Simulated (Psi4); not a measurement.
# PBE0/cc-pVDZ run of C3H6O (acetone)

Aim: the vertical ionisation energy of C3H6O (acetone) at PBE0/cc-pVDZ, from 2 runs. 

Program for the calculation: Psi4 1.11.

1 further run of the same task is left out (set aside as unsound or not needed).

**Measured values to compare with.**

From NIST CCCBDB, for the gas: dipole moment 2.88 D.

The runs below are set against these values where they give the same quantity.

### Step 1. The structure to begin with

The species is C3H6O (10 atoms), meant as a singlet with charge 0. As SMILES, `CC(C)=O`. The shape is that of a PBE0-D4/def2-TZVP optimisation.

Bond lengths: C1–C2 1.506 Å, C2–C3 1.506 Å, C2–O4 1.206 Å, C1–H5 1.093 Å, C1–H6 1.094 Å, C1–H7 1.088 Å, C3–H8 1.094 Å, C3–H9 1.088 Å, C3–H10 1.093 Å. Some angles: C1–C2–C3 116.4°, C1–C2–O4 121.8°, C3–C2–O4 121.8°, C2–C1–H5 110.6°, C2–C1–H6 109.7°, C2–C1–H7 110.1°, C2–C3–H8 109.7°, C2–C3–H9 110.1°, C2–C3–H10 110.6°, H5–C1–H6 106.8°.

### Step 2. Energy and forces at PBE0/cc-pVDZ

Contents of job.py:

```python
import psi4

psi4.set_memory(1600000000)
psi4.set_num_threads(1)
psi4.set_output_file('psi4.out', False)

mol = psi4.geometry("""
0 1
C     -0.763500     0.843700    -0.605500
C      0.498000     0.046700    -0.400600
C      0.525100    -0.866200     0.797100
O      1.435000     0.134800    -1.154100
H     -1.637300     0.186500    -0.611300
H     -0.898500     1.540800     0.227000
H     -0.707800     1.399400    -1.539600
H     -0.233900    -1.646100     0.683600
H      1.506700    -1.325600     0.895800
H      0.276100    -0.314000     1.707400
units angstrom
symmetry c1
no_reorient
no_com
""")

options = {'reference': 'rks', 'puream': True, 'e_convergence': 1e-09, 'd_convergence': 1e-08, 'scf_type': 'pk', 'dft_radial_points': 99, 'dft_spherical_points': 590}
psi4.set_options(options)

E = psi4.gradient('pbe0/cc-pVDZ')
print('gradient / Eh bohr^-1')
print(E.np.round(6))
```

The run is started by

```console
$ python job.py
```

psi4.out:

```text
[...]
  Running in c1 symmetry.
[...]
  Nuclear repulsion =  119.918713603368218
[...]
  Multiplicity = 1
[...]
  Nalpha       = 16
  Nbeta        = 16
[...]
    Number of basis functions: 86
[...]
   @RKS iter   1:  -192.66071807136012   -3.25132e-01   8.69571e-03 ADIIS/DIIS
[...]
   @RKS iter  11:  -192.93836548237837   -5.96856e-13   2.55642e-09 DIIS
[...]
    Orbital Energies [Eh]
    ---------------------
    Doubly Occupied:
       1A    -19.201207     2A    -10.319423     3A    -10.235343
       4A    -10.235318     5A     -1.071504     6A     -0.794106
       7A     -0.732599     8A     -0.547762     9A     -0.475113
      10A     -0.474023    11A     -0.464767    12A     -0.413532
      13A     -0.406000    14A     -0.389380    15A     -0.360448
      16A     -0.255841
[...]
  @RKS Final Energy:  -192.93836548237837
   => Energetics <=
    Nuclear Repulsion Energy =            119.9187136033682179
    One-Electron Energy =                -498.3858155941967425
    Two-Electron Energy =                 205.9409427940807120
    DFT Exchange-Correlation Energy =     -20.4122062856305995
    Empirical Dispersion Energy =           0.0000000000000000
    VV10 Nonlocal Energy =                  0.0000000000000000
    Total Energy =                       -192.9383654823783729
[...]
 Multipole Moments:
 ------------------------------------------------------------------------------------
     Multipole            Electronic (a.u.)      Nuclear  (a.u.)        Total (a.u.)
 ------------------------------------------------------------------------------------
 L = 1.  Multiply by 2.5417464519 to convert [e a0] to [Debye]
 Dipole X            :        -22.2786455           21.4349745           -0.8436710
 Dipole Y            :         -2.0909407            2.0118024           -0.0791383
 Dipole Z            :         17.9202957          -17.2416722            0.6786235
 Magnitude           :                                                    1.0856212
[...]
  -Total Gradient:
     Atom            X                  Y                   Z
    ------   -----------------  -----------------  -----------------
       1       -0.002198633686     0.002016124932    -0.000938491667
       2        0.004313309169     0.000406110851    -0.003482993461
       3        0.000724538362    -0.002191582967     0.002144281769
       4       -0.007460700281    -0.000695762145     0.006001020506
       5        0.004608745094     0.003110586168     0.000064086949
       6        0.000879709826    -0.003585495828    -0.004082154346
       7       -0.000575868001    -0.002873948361     0.004943072301
       8        0.003744397110     0.004019379889     0.000356684488
       9       -0.005280584970     0.002347699424    -0.000248963949
      10        0.001243160828    -0.002553298659    -0.004754978476
[...]
```

Standard output:

```text
gradient / Eh bohr^-1
[[-2.199e-03  2.016e-03 -9.380e-04]
 [ 4.313e-03  4.060e-04 -3.483e-03]
 [ 7.250e-04 -2.192e-03  2.144e-03]
 [-7.461e-03 -6.960e-04  6.001e-03]
 [ 4.609e-03  3.111e-03  6.400e-05]
 [ 8.800e-04 -3.585e-03 -4.082e-03]
 [-5.760e-04 -2.874e-03  4.943e-03]
 [ 3.744e-03  4.019e-03  3.570e-04]
 [-5.281e-03  2.348e-03 -2.490e-04]
 [ 1.243e-03 -2.553e-03 -4.755e-03]]
```

Wall time 22 s (1 thread of Intel Xeon 6975P-C (Granite Rapids), shared host); peak memory 0.99 GiB.

### Step 3. The doublet cation at the same level

Contents of calc.in:

```
memory 1600 MB

molecule geom {
  1 2
  C     -0.763500     0.843700    -0.605500
  C      0.498000     0.046700    -0.400600
  C      0.525100    -0.866200     0.797100
  O      1.435000     0.134800    -1.154100
  H     -1.637300     0.186500    -0.611300
  H     -0.898500     1.540800     0.227000
  H     -0.707800     1.399400    -1.539600
  H     -0.233900    -1.646100     0.683600
  H      1.506700    -1.325600     0.895800
  H      0.276100    -0.314000     1.707400
  symmetry c1
}

set {
  basis                cc-pVDZ
  reference            uks
  puream               true
  e_convergence        1e-09
  d_convergence        1e-08
  scf_type             pk
  dft_radial_points    99
  dft_spherical_points 590
  maxiter              200
}

e_tot, wfn = gradient("pbe0", return_wfn=True)
oeprop(wfn, "QUADRUPOLE", "WIBERG_LOWDIN_INDICES", "MAYER_INDICES")
```

The run is started by

```console
$ psi4 -i calc.in -o calc.out -n 1
```

calc.out, cut to the lines that bear on the results:

```text
[...]
  Running in c1 symmetry.
[...]
  Nuclear repulsion =  119.918713603368218
[...]
  Multiplicity = 2
[...]
  Nalpha       = 16
  Nbeta        = 15
[...]
    Number of basis functions: 86
[...]
   @UKS iter   1:  -192.42370441052259   -8.81183e-02   6.76978e-03 DIIS/ADIIS
[...]
   @UKS iter  14:  -192.59255362242124   -1.64846e-12   5.48828e-09 DIIS
[...]
   @S^2 Observed:                7.568310881E-01
[...]
    Orbital Energies [Eh]
    ---------------------
    Alpha Occupied:
       1A    -19.607938     2A    -10.627631     3A    -10.489078
       4A    -10.489052     5A     -1.447200     6A     -1.065727
       7A     -0.988497     8A     -0.843274     9A     -0.791608
      10A     -0.756519    11A     -0.754416    12A     -0.662844
      13A     -0.656448    14A     -0.644374    15A     -0.636592
      16A     -0.607716
    Alpha Virtual:
      17A     -0.294158    18A     -0.126904    19A     -0.075516
      20A     -0.064225    21A     -0.060232    22A     -0.040874
      23A     -0.034705    24A     -0.032725    25A      0.045483
[...]
  @UKS Final Energy:  -192.59255362242124
   => Energetics <=
    Nuclear Repulsion Energy =            119.9187136033682179
    One-Electron Energy =                -489.3650774509576422
    Two-Electron Energy =                 196.9783820857125249
    DFT Exchange-Correlation Energy =     -20.1245718605443678
    Empirical Dispersion Energy =           0.0000000000000000
    VV10 Nonlocal Energy =                  0.0000000000000000
    Total Energy =                       -192.5925536224212351
[...]
  -Total Gradient:
     Atom            X                  Y                   Z
    ------   -----------------  -----------------  -----------------
       1        0.000106360588    -0.009254262108     0.013939058170
       2        0.017762485330     0.001661801736    -0.014303477652
       3       -0.014524159845     0.007877835537    -0.002312224338
       4        0.000202191455     0.000025090805    -0.000163303839
       5       -0.000026466509     0.008841552977    -0.000331714887
       6       -0.005371331670    -0.002092586496    -0.006776640727
       7        0.000472411592    -0.003511895225     0.004973124571
       8        0.005234169493     0.002071025256     0.006883523175
       9       -0.005164152518     0.003093354801    -0.001215011143
      10        0.001308776194    -0.008711896389    -0.000693548085
[...]
 Multipole Moments:
[...]
```

Run time: 34 s. Hardware: 1 thread of Intel Xeon 6975P-C (Granite Rapids), shared host; peak memory 1 GiB.

### Step 4. Outcome

Level: PBE0/cc-pVDZ.

| quantity | value |
| --- | --- |
| singlet C3H6O: total energy | -192.93837 Eh |
| singlet C3H6O: dipole moment | 2.76 D |
| singlet C3H6O: HOMO energy | -6.96 eV |
| singlet C3H6O: LUMO energy | -0.04 eV |
| singlet C3H6O: HOMO–LUMO gap | 6.92 eV |
| singlet C3H6O: largest force on an atom | 0.494 eV/Å |
| doublet cation: total energy | -192.59255 Eh |
| doublet cation: HOMO energy (highest over α and β) | -16.54 eV |
| doublet cation: LUMO energy (lowest over α and β) | -11.82 eV |
| doublet cation: ⟨S²⟩ | 0.757 |
| doublet cation: largest force on an atom | 1.176 eV/Å |
| vertical ionisation energy (to the doublet cation) | 9.410 eV |

The vertical ionisation energy comes to 9.41 eV (217 kcal/mol). The largest force (singlet C3H6O) is 0.49 eV/Å: the shape isn't a stationary point for this species at this level. −ε(HOMO) before ionisation, 6.96 eV, is 2.45 eV below this ionisation energy. At PBE0/cc-pVDZ: Experiment gives 2.88 D for the dipole moment (NIST CCCBDB), so the computed value is 0.12 D (4 %) too low.
